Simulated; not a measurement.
Rock-salt CaTe, treated with LDA (plane waves, PAW).

Settings: plane-wave cutoff 520 eV, 10×10×10 k mesh, Fermi–Dirac smearing 0.01 eV, scalar-relativistic PAW data made under PBE.

Pressure at four volumes; x = ln(V/29.920 Å³). One pressure is withheld.

| V (Å³/atom) | x | P (GPa) |
|---|---|---|
| 28.125 | -0.0619 | ? |
| 28.724 | -0.0408 | 1.96 |
| 29.920 | 0.0000 | -0.01 |
| 31.716 | 0.0583 | -2.31 |

Problem. Pass a parabola P(x) through the three rows shown, estimate the bulk modulus and its pressure derivative near zero pressure, and predict the withheld pressure.

Solution. Slopes between the rows: (-0.01 − (1.96))/(0.0000 − (-0.0408)) = -48.28 and (-2.31 − (-0.01))/(0.0583 − (0.0000)) = -39.45 GPa. Their difference over the span 0.0991 is c = 8.83/0.0991 = 89.1 GPa, so P(x) = 1.96 + (-48.28)(x − (-0.0408)) + 89.1 (x − (-0.0408))(x − (0.0000)). At the middle row B = −dP/dx = −[-48.28 + 89.1 × 0.0408] = 44.6 GPa, and B′ = dB/dP = 2c/B = 4.0. At x = -0.0619 the parabola gives 3.10 GPa; the run gives 3.11 GPa. The Birch–Murnaghan fit to the energies at all volumes has B0 = 44.5 GPa and B′ = 4.1.

Measured, for comparison: bulk modulus 41.8 GPa (temperature not stated, no zero-point or thermal correction; as tabulated in Roshan et al. (2021), arXiv:2110.13857). Computed less measured: bulk modulus +6 % (against room or unstated temperature, where such soft solids are markedly softer).

Spin–orbit coupling is not included.

The program is a first-principles code.
